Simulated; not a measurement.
# The cluster Cs2F2: one molecule under many settings

How do the results and run time of the cluster Cs2F2 respond when the settings are drawn wide?

The runs use an electronic-structure code, Gaussian basis; the settings change from run to run.

## 1. The molecule

An earlier PBE0-D4 in a triple-zeta def2 set relaxation fixed the geometry. Cs takes a core potential in def2 sets; no spin-orbit term is included.

4 atoms, charge 0, spin multiplicity 1.

Atoms are counted from 1 here; the program's logs count them from 0.

Bond lengths: Cs1–F3 2.615 Å, Cs1–F4 2.615 Å, Cs2–F3 2.615 Å, Cs2–F4 2.615 Å. Angles: F3–Cs1–F4 77.5°, F3–Cs2–F4 77.5°, Cs1–F3–Cs2 102.5°, Cs1–F4–Cs2 102.5°.

As a file:

```mol
Cs2F2
  3D, bonds by distance, orders not assigned

  4  4  0  0  0  0  0  0  0  0999 V2000
   -0.6288    1.4283   -1.3136 Cs  0  0
    0.6306   -1.4286    1.3123 Cs  0  0
   -0.8420   -1.1328   -0.8285 F   0  0
    0.8402    1.1332    0.8298 F   0  0
  1  3  8  0
  1  4  8  0
  2  3  8  0
  2  4  8  0
M  END
```

## 2. BLYP/def2-SVPD

This run has D4 dispersion.

in.yaml

```yaml
crystal:
  periodic: [false, false, false]
  atoms:
    - {symbol: Cs, position_ang: [-0.628831, 1.428283, -1.313569]}
    - {symbol: Cs, position_ang: [0.630625, -1.428618, 1.312294]}
    - {symbol: F, position_ang: [-0.842017, -1.132830, -0.828475]}
    - {symbol: F, position_ang: [0.840223, 1.133155, 0.829751]}
basis:
  gaussian: {orbitals: def2-SVPD}
hamiltonian: {xc: {name: BLYP}, dispersion: d4}
output: {forces: true}
```

Command:

```console
> dft run in.yaml --threads 4 --pin off --events-out ev --progress --plain --max-ram 3916MiB
```

The log of the run:

```text
Functional definition: BLYP
  name "BLYP"
  cite "Becke, Phys. Rev. A 38, 3098 (1988) doi:10.1103/PhysRevA.38.3098"
  cite "Lee, Yang & Parr, Phys. Rev. B 37, 785 (1988) doi:10.1103/PhysRevB.37.785"
  parameter beta = 0.0042
  parameter a = 0.04918
  parameter b = 0.132
  parameter c = 0.2533
  parameter d = 0.349
  exchange = b88_x(beta = beta)
  correlation = lyp_c(a = a, b = b, c = c, d = d)
936 factors; their error is unknown
mean field evaluation 1: about -6518.6657 eV, gradient 7.6e1 eV
mean field evaluation 2: about -5781.1363 eV, gradient 2.5e2 eV
mean field evaluation 4: about -6526.4871 eV, gradient 4.0e1 eV
mean field evaluation 8: about -6529.1756 eV, gradient 9.4e-2 eV
mean field -6529.17561248 eV, -239.9427781246 hartree, gradient 1.9e-5 eV, S^2 0.000000; 0 other end points of the search recorded, 0 dependent functions left out
the calculation of the forces begins
reference -6529.17601548 eV, -239.9427929343 hartree; 18, 18 occupied and 82, 82 virtual orbitals, 936 factors
Total energy: -6529.29452452 eV, -239.9471480612 hartree
Atom 0 at    -0.628831     1.428283    -1.313569 Å, force    -0.174401     0.394426    -0.362866 eV/Å
Atom 1 at     0.630625    -1.428618     1.312294 Å, force     0.174005    -0.394827     0.363208 eV/Å
Atom 2 at    -0.842017    -1.132830    -0.828475 Å, force    -0.252109    -0.339263    -0.248997 eV/Å
Atom 3 at     0.840223     1.133155     0.829751 Å, force     0.252505     0.339664     0.248655 eV/Å
Dipole moment:     0.002273    -0.000363    -0.001626 e Å
```

Run time: 1.5 s. Hardware: 4 threads of Arm Neoverse V2, shared host.

Largest force 0.564 eV/Å, dipole 0.01 D.

## 3. PBE-QIDH/def2-mTZVP

Set apart from the defaults: charge -1, multiplicity 2, the search for lower states set to off.

in.yaml: that of step 2 with these lines changed.

```diff
@@ -8,4 +8,6 @@
 basis:
-  gaussian: {orbitals: def2-SVPD}
-hamiltonian: {xc: {name: BLYP}, dispersion: d4}
-output: {forces: true}
+  gaussian: {orbitals: def2-mTZVP}
+total_charge: -1
+magnetization: {spin_polarized: true, initial_magnetization: 1}
+hamiltonian: {xc: {name: PBE-QIDH}}
+scf: {lower_state_search: off}
```

The command is unchanged.

The log of the run, cut to the lines that bear on the results:

```text
Functional definition: PBE-QIDH
  name "PBE-QIDH"
  cite "Brémond, Sancho-García, Pérez-Jiménez & Adamo, J. Chem. Phys. 141, 031101 (2014) doi:10.1063/1.4890314"
  cite "Perdew, Burke & Ernzerhof, Phys. Rev. Lett. 77, 3865 (1996) doi:10.1103/PhysRevLett.77.3865"
[...]
844 factors; integrals over basis functions are off by at most 4.0e-4 eV
[...]
mean field -6520.59946653 eV, -239.6276105737 hartree, gradient 5.2e-6 eV, S^2 0.750044; 0 other end points of the search recorded, 0 dependent functions left out
2 core orbitals not correlated: weight in the atoms' cores, before any rotation towards them, 1.000 or more for the frozen orbitals, at most 0.000 for the correlated occupied ones
reference -6520.59947865 eV, -239.6276110195 hartree; 17, 16 occupied and 77, 78 virtual orbitals, 844 factors
second order -19.69808332 eV of doubles, -0.00000000 eV of singles
Total energy: -6527.16550643 eV, -239.8689080895 hartree
Checks for a lower state left out: stability, starts, cluster_reference, orbital_swaps, neighbouring_geometries, increment
```

Wall time 2.9 s (4 threads of Arm Neoverse V2, shared host).

⟨S²⟩ 0.750.

## 4. r2SCANh/def2-SVPD

Options: charge -1, multiplicity 2, D3(BJ) dispersion.

in.yaml: that of step 3 with these lines changed.

```diff
@@ -8,6 +8,7 @@
 basis:
-  gaussian: {orbitals: def2-mTZVP}
+  gaussian: {orbitals: def2-SVPD}
 total_charge: -1
 magnetization: {spin_polarized: true, initial_magnetization: 1}
-hamiltonian: {xc: {name: PBE-QIDH}}
-scf: {lower_state_search: off}
+hamiltonian: {xc: {name: r2SCANh}, dispersion: d3bj}
+scf: {omitted_lower_state_checks: [starts]}
+output: {forces: true}
```

Launched as before.

The log of the run, cut to the lines that bear on the results:

```text
Warning: the engine holds no damping parameters fitted to this dispersion correction and functional, so the run takes those fitted to r2scanh beside the three-body term, which d3bj leaves out (hamiltonian.dispersion, under Limitations)
Functional definition: r2SCANh
  name "r2SCANh"
  cite "Bursch, Neugebauer, Ehlert & Grimme, J. Chem. Phys. 156, 134105 (2022) doi:10.1063/5.0086040"
  cite "Furness, Kaplan, Ning, Perdew & Sun, J. Phys. Chem. Lett. 11, 8208 (2020) doi:10.1021/acs.jpclett.0c02405"
  cite "Furness, Kaplan, Ning, Perdew & Sun, J. Phys. Chem. Lett. 11, 9248 (2020) doi:10.1021/acs.jpclett.0c03077"
  parent r2scan
[...]
950 factors; integrals over basis functions are off by at most 3.0e-4 eV
[...]
mean field -6528.84731973 eV, -239.9307135886 hartree, gradient 6.5e-6 eV, S^2 0.750017; 0 other end points of the search recorded, 0 dependent functions left out
[...]
reference -6528.84869540 eV, -239.9307641433 hartree; 19, 18 occupied and 81, 82 virtual orbitals, 950 factors
Total energy: -6528.86458041 eV, -239.9313479066 hartree
Atom 0 at    -0.628831     1.428283    -1.313569 Å, force    -0.108860     0.245675    -0.226074 eV/Å
Atom 1 at     0.630625    -1.428618     1.312294 Å, force     0.108310    -0.245936     0.226401 eV/Å
Atom 2 at    -0.842017    -1.132830    -0.828475 Å, force    -0.180778    -0.243372    -0.178747 eV/Å
Atom 3 at     0.840223     1.133155     0.829751 Å, force     0.181328     0.243633     0.178420 eV/Å
Dipole moment:    -0.006994     0.001158     0.005070 e Å
Checks for a lower state left out: starts
```

Run time: 20 s. Hardware: 4 threads of Arm Neoverse V2, shared host.

Largest force 0.352 eV/Å, ⟨S²⟩ 0.750.

## 5. B3LYP/def2-mTZVP

Options: density fitting with def2-universal-jkfit, D4 dispersion, the search for lower states set to off.

in.yaml

```yaml
crystal:
  periodic: [false, false, false]
  atoms:
    - {symbol: Cs, position_ang: [-0.628831, 1.428283, -1.313569]}
    - {symbol: Cs, position_ang: [0.630625, -1.428618, 1.312294]}
    - {symbol: F, position_ang: [-0.842017, -1.132830, -0.828475]}
    - {symbol: F, position_ang: [0.840223, 1.133155, 0.829751]}
basis:
  gaussian: {orbitals: def2-mTZVP, fitting: {mean_field: def2-universal-jkfit}}
hamiltonian: {xc: {name: B3LYP}, dispersion: d4}
scf: {lower_state_search: off}
```

Same command.

The log of the run, cut to the lines that bear on the results:

```text
Functional definition: B3LYP
  name "B3LYP"
  cite "Stephens, Devlin, Chabalowski & Frisch, J. Phys. Chem. 98, 11623 (1994) doi:10.1021/j100096a001"
  cite "Becke, Phys. Rev. A 38, 3098 (1988) doi:10.1103/PhysRevA.38.3098"
  cite "Lee, Yang & Parr, Phys. Rev. B 37, 785 (1988) doi:10.1103/PhysRevB.37.785"
  cite "Vosko, Wilk & Nusair, Can. J. Phys. 58, 1200 (1980) doi:10.1139/p80-159"
[...]
414 factors; integrals over basis functions are off by at most 1.6e0 eV
[...]
mean field -6538.12609980 eV, -240.2717024667 hartree, gradient 4.8e-6 eV, S^2 0.000000; 0 other end points of the search recorded, 0 dependent functions left out
reference -6538.12643587 eV, -240.2717148170 hartree; 18, 18 occupied and 78, 78 virtual orbitals, 414 factors
Total energy: -6538.22515575 eV, -240.2753427055 hartree
Checks for a lower state left out: stability, starts, cluster_reference, orbital_swaps, neighbouring_geometries, increment
```

Run time: 0.6 s. Hardware: 4 threads of Arm Neoverse V2, shared host.

## 6. All runs side by side

```
              level  charge  multiplicity  geometry  functions  energy (eV)   time
     BLYP/def2-SVPD       0             1   relaxed        100    -6529.295  1.5 s
PBE-QIDH/def2-mTZVP      -1             2   relaxed         96    -6527.166  2.9 s
  r2SCANh/def2-SVPD      -1             2   relaxed        100    -6528.865   20 s
   B3LYP/def2-mTZVP       0             1   relaxed         96    -6538.225  0.6 s
```

## 7. What came out

| quantity | value |
| --- | --- |
| runs | 4 |
| quickest | B3LYP/def2-mTZVP, 0.6 s |
| slowest | r2SCANh/def2-SVPD, 20 s |
| spread of total energies, same state and geometry | 8.9 eV |

In words: r2SCANh/def2-SVPD took 33 times as long as B3LYP/def2-mTZVP. The jobs differ in tasks and options as well as level. The totals spread over 9 eV; they can't be compared across methods or bases. At the PBE0-D4/def2-TZVP geometry and in the same state, the sound runs without point charges leave forces up to 0.56 eV/Å (BLYP/def2-SVPD).
